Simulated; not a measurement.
# AlSiH (singlet): correlated methods under varied settings at scale of all distances = 0.874

Aim: run AlSiH (singlet) at one geometry under a spread of methods and options, and see what each costs and gives.

Program: an electronic-structure code, Gaussian basis. Level of theory: the settings change from run to run. These are calculated values, not measurements.

19 further runs of the same task are left out: 2 for a known fault of the program, 14 that didn't finish, 3 set aside as unsound or not needed.

**1. What is computed**

The geometry derives from a PBE0/def2-TZVP stationary point (not a proven minimum). All distances are scaled together.

3 atoms, charge 0, spin multiplicity 1.

Atoms are counted from 1 here; the program's logs count them from 0.

Bond lengths: Si1–Al2 2.057 Å, Al2–H3 1.394 Å. Angles: Si1–Al2–H3 180.0°.

**2. CCSD on UHF/def2-SVPD**

The input, in.yaml:

```yaml
crystal:
  periodic: [false, false, false]
  atoms:
    - {symbol: Si, position_ang: [0.000000, 0.000000, 1.836103]}
    - {symbol: Al, position_ang: [0.000000, 0.000000, -0.221121]}
    - {symbol: H, position_ang: [0.000000, 0.000000, -1.614982]}
basis:
  gaussian: {orbitals: def2-SVPD, point_charges: [{charge: 1.00, position_ang: [4.123, 0.390, 0.839]}]}
magnetization: {spin_polarized: true, initial_magnetization: 0}
correlation: {method: ccsd, electrons: outside_noble_gas}
```

Command:

```sh
> dft run in.yaml --threads 1 --pin off --events-out ev --progress --plain --max-ram 2393MiB
```

Output, shortened:

```text
Functional definition: HF
  name "HF"
  cite "Fock, Z. Phys. 61, 126 (1930) doi:10.1007/BF01340294"
  parent pbe
[...]
521 factors; integrals over basis functions are off by at most 1.2e-3 eV
[...]
mean field -14453.10942640 eV, -531.1419747506 hartree, gradient 1.0e-7 eV, S^2 0.975450; 21 other end points of the search recorded, 0 dependent functions left out
determinant -14453.10942640 eV, -531.1419747506 hartree, with singles and doubles -14457.24922454 eV, -531.2941095263 hartree
determinant -14453.08448459 eV, -531.1410581562 hartree, with singles and doubles -14457.20428397 eV, -531.2924579908 hartree
determinant -14452.36589374 eV, -531.1146504294 hartree, with singles and doubles -14456.48981998 eV, -531.2662019236 hartree
determinant -14451.96990959 eV, -531.1000982805 hartree, with singles and doubles -14456.09522135 eV, -531.2517006915 hartree
determinant -14450.34562958 eV, -531.0404070909 hartree, with singles and doubles -14453.97680056 eV, -531.1738501631 hartree
determinant -14453.10942640 eV, -531.1419747506 hartree, with singles and doubles -14457.23991811 eV, -531.2937675214 hartree
determinant -14453.08448459 eV, -531.1410581562 hartree, with singles and doubles -14457.19830454 eV, -531.2922382508 hartree
determinant -14452.50107393 eV, -531.1196182099 hartree, with singles and doubles -14457.03702062 eV, -531.2863111763 hartree
determinant -14451.65887133 eV, -531.0886678352 hartree, with singles and doubles -14456.29109116 eV, -531.2588987742 hartree
10 core orbitals not correlated: weight in the atoms' cores, before any rotation towards them, 1.000 or more for the frozen orbitals, at most 0.000 for the correlated occupied ones
reference -14453.10942640 eV, -531.1419747506 hartree; 4, 4 occupied and 42, 42 virtual orbitals, 521 factors
second order -3.21162475 eV of doubles, -0.00000000 eV of singles
cycle   1  -4.13049106 eV  change    6.6e-7 eV  update   7.8e-6
WARN: the results are in doubt because among natural orbitals full CI differs from the method by +0.291 eV
Total energy: -14457.23991745 eV, -531.2937674973 hartree
In doubt: among natural orbitals full CI differs from the method by +0.291 eV
```

It took 9 s on 1 thread of Arm Neoverse V2, shared host.

From the report: ⟨S²⟩ of the determinant 0.975 (pure singlet: 0.00); correlation -4.1305 eV; T1 0.024; largest double amplitude 0.11. The determinant is far from a pure spin state, so its energy mixes those of several spin states (harmless only where they are near-degenerate, as at dissociation). Mind the lines of doubt at the end of the log.

**3. BCCD on UHF/STO-3G**

The input, in.yaml:

```yaml
crystal:
  periodic: [false, false, false]
  atoms:
    - {symbol: Si, position_ang: [0.000000, 0.000000, 1.836103]}
    - {symbol: Al, position_ang: [0.000000, 0.000000, -0.221121]}
    - {symbol: H, position_ang: [0.000000, 0.000000, -1.614982]}
basis:
  gaussian: {orbitals: STO-3G}
magnetization: {spin_polarized: true, initial_magnetization: 0}
correlation: {method: bccd, electrons: outside_noble_gas}
output: {forces: true}
```

Launched as before.

Output, shortened:

```text
Functional definition: HF
  name "HF"
  cite "Fock, Z. Phys. 61, 126 (1930) doi:10.1007/BF01340294"
  parent pbe
[...]
197 factors; integrals over basis functions are off by at most 5.4e-5 eV
[...]
mean field -14285.80756810 eV, -524.9937448595 hartree, gradient 5.2e-6 eV, S^2 1.000019; 21 other end points of the search recorded, 0 dependent functions left out
determinant -14285.80756810 eV, -524.9937448595 hartree, with singles and doubles -14287.77686603 eV, -525.0661152235 hartree
determinant -14284.87358312 eV, -524.9594215446 hartree, with singles and doubles -14287.25208961 eV, -525.0468300459 hartree
determinant -14284.86532593 eV, -524.9591180985 hartree, with singles and doubles -14287.24888596 eV, -525.0467123140 hartree
determinant -14283.31327719 eV, -524.9020813591 hartree, with singles and doubles -14285.90264984 eV, -524.9972390489 hartree
[...]
10 core orbitals not correlated: weight in the atoms' cores, before any rotation towards them, 0.999 or more for the frozen orbitals, at most 0.000 for the correlated occupied ones
reference -14285.80756810 eV, -524.9937448595 hartree; 4, 4 occupied and 5, 5 virtual orbitals, 197 factors
second order -1.36310822 eV of doubles, -0.00000000 eV of singles
cycle   1  -2.04438655 eV  change    2.8e-3 eV  update   1.8e-2
[...]
cycle  13  -2.03275472 eV  change   -1.8e-6 eV  update   6.6e-7
WARN: the results are in doubt because among natural orbitals full CI differs from the method by +0.441 eV
[...]
Total energy: -14287.84032282 eV, -525.0684472175 hartree
Atom 0 at     0.000000     0.000000     1.836103 Å, force    -0.000000     0.000000     2.809844 eV/Å
Atom 1 at     0.000000     0.000000    -0.221121 Å, force     0.000000    -0.000000     0.670252 eV/Å
Atom 2 at     0.000000     0.000000    -1.614982 Å, force    -0.000000     0.000000    -3.480096 eV/Å
Dipole moment:    -0.000000     0.000000    -0.364664 e Å
In doubt: among natural orbitals full CI differs from the method by +0.441 eV
```

Run time: 1.1 s. Hardware: 1 thread of Arm Neoverse V2, shared host.

From the report: ⟨S²⟩ of the determinant 1.000 (pure singlet: 0.00); correlation -2.0328 eV; largest double amplitude 0.41. The determinant is far from a pure spin state, so its energy mixes those of several spin states (harmless only where they are near-degenerate, as at dissociation). The program marks this result as in doubt; its last lines say why.

**4. MP2 on RHF/def2-SVPD**

The input, in.yaml:

```yaml
crystal:
  periodic: [false, false, false]
  atoms:
    - {symbol: Si, position_ang: [0.000000, 0.000000, 1.836103]}
    - {symbol: Al, position_ang: [0.000000, 0.000000, -0.221121]}
    - {symbol: H, position_ang: [0.000000, 0.000000, -1.614982]}
basis:
  gaussian: {orbitals: def2-SVPD}
magnetization: {spin_polarized: false}
correlation: {method: mp2, electrons: valence}
scf: {lower_state_search: off}
```

The command is unchanged.

Output, shortened:

```text
Functional definition: HF
  name "HF"
  cite "Fock, Z. Phys. 61, 126 (1930) doi:10.1007/BF01340294"
  parent pbe
[...]
521 factors; integrals over basis functions are off by at most 1.2e-3 eV
[...]
mean field -14451.89884444 eV, -531.0974866844 hartree, gradient 7.6e-7 eV, S^2 0.000000; 0 other end points of the search recorded, 0 dependent functions left out
10 core orbitals not correlated: weight in the atoms' cores, before any rotation towards them, 1.000 or more for the frozen orbitals, at most 0.000 for the correlated occupied ones
reference -14451.89884444 eV, -531.0974866844 hartree; 4, 4 occupied and 42, 42 virtual orbitals, 521 factors
second order -3.57089305 eV of doubles, -0.00000000 eV of singles
Total energy: -14455.46973749 eV, -531.2287145834 hartree
Checks for a lower state left out: stability, starts, cluster_reference, orbital_swaps, neighbouring_geometries, increment
```

Run time: 0.18 s. Hardware: 1 thread of Arm Neoverse V2, shared host.

**5. BCCD(T) on UHF/STO-3G**

The input, in.yaml:

```yaml
crystal:
  periodic: [false, false, false]
  atoms:
    - {symbol: Si, position_ang: [0.000000, 0.000000, 1.836103]}
    - {symbol: Al, position_ang: [0.000000, 0.000000, -0.221121]}
    - {symbol: H, position_ang: [0.000000, 0.000000, -1.614982]}
basis:
  gaussian: {orbitals: STO-3G}
magnetization: {spin_polarized: true, initial_magnetization: 0}
correlation: {method: bccd_t, electrons: all}
```

Launched as before.

Output, shortened:

```text
Functional definition: HF
  name "HF"
  cite "Fock, Z. Phys. 61, 126 (1930) doi:10.1007/BF01340294"
  parent pbe
[...]
197 factors; integrals over basis functions are off by at most 5.4e-5 eV
[...]
mean field -14285.80756810 eV, -524.9937448595 hartree, gradient 5.2e-6 eV, S^2 1.000019; 21 other end points of the search recorded, 0 dependent functions left out
determinant -14285.80756810 eV, -524.9937448595 hartree, with singles and doubles -14288.01768993 eV, -525.0749653385 hartree
determinant -14284.87358312 eV, -524.9594215446 hartree, with singles and doubles -14287.49046166 eV, -525.0555900572 hartree
determinant -14284.86532593 eV, -524.9591180985 hartree, with singles and doubles -14287.48776421 eV, -525.0554909278 hartree
determinant -14283.31327719 eV, -524.9020813591 hartree, with singles and doubles -14286.12509563 eV, -525.0054137808 hartree
[...]
determinant -14283.08165015 eV, -524.8935692227 hartree, with singles and doubles -14286.11963981 eV, -525.0052132833 hartree
determinant -14285.80756810 eV, -524.9937448595 hartree, with singles and doubles -14288.08743528 eV, -525.0775284329 hartree
determinant -14284.87358312 eV, -524.9594215446 hartree, with singles and doubles -14287.49136935 eV, -525.0556234143 hartree
determinant -14284.86532593 eV, -524.9591180985 hartree, with singles and doubles -14287.48932653 eV, -525.0555483420 hartree
reference -14285.80756810 eV, -524.9937448595 hartree; 14, 14 occupied and 5, 5 virtual orbitals, 197 factors
second order -1.63260299 eV of doubles, -0.00000000 eV of singles
cycle   1  -2.27594729 eV  change    3.9e-3 eV  update   1.7e-2
[...]
cycle  11  -2.26515938 eV  change    1.6e-5 eV  update   9.8e-6
perturbative correction -0.16819705 eV, -0.0061811275 hartree
WARN: the results are in doubt because among natural orbitals full CI differs from the method by +0.584 eV
Total energy: -14288.24092453 eV, -525.0831690589 hartree
In doubt: among natural orbitals full CI differs from the method by +0.584 eV
```

Run time: 2 s. Hardware: 1 thread of Arm Neoverse V2, shared host.

From the report: ⟨S²⟩ of the determinant 1.000 (pure singlet: 0.00); correlation -2.4334 eV; largest double amplitude 0.39. The determinant is far from a pure spin state, so its energy mixes those of several spin states (harmless only where they are near-degenerate, as at dissociation). Mind the lines of doubt at the end of the log.

**6. MP2 on UHF/def2-SVPD**

in.yaml, as its differences from that of step 5:

```diff
@@ -7,4 +7,5 @@
 basis:
-  gaussian: {orbitals: STO-3G}
+  gaussian: {orbitals: def2-SVPD}
 magnetization: {spin_polarized: true, initial_magnetization: 0}
-correlation: {method: bccd_t, electrons: all}
+correlation: {method: mp2, electrons: outside_noble_gas}
+accuracy: high
```

Launched as before.

Output, shortened:

```text
Functional definition: HF
  name "HF"
  cite "Fock, Z. Phys. 61, 126 (1930) doi:10.1007/BF01340294"
  parent pbe
[...]
890 factors; integrals over basis functions are off by at most 3.9e-9 eV
[...]
mean field -14452.88430777 eV, -531.1337017937 hartree, gradient 9.1e-9 eV, S^2 1.021988; 16 other end points of the search recorded, 0 dependent functions left out
10 core orbitals not correlated: weight in the atoms' cores, before any rotation towards them, 1.000 or more for the frozen orbitals, at most 0.000 for the correlated occupied ones
reference -14452.88430777 eV, -531.1337017937 hartree; 4, 4 occupied and 42, 42 virtual orbitals, 890 factors
second order -3.20139362 eV of doubles, -0.00000000 eV of singles
Total energy: -14456.08570139 eV, -531.2513508392 hartree
```

It took 3.5 s on 1 thread of Arm Neoverse V2, shared host.

From the report: ⟨S²⟩ of the determinant 1.022 (pure singlet: 0.00). The determinant is far from a pure spin state, so its energy mixes those of several spin states (harmless only where they are near-degenerate, as at dissociation).

(Continued in part 2 of 2.)
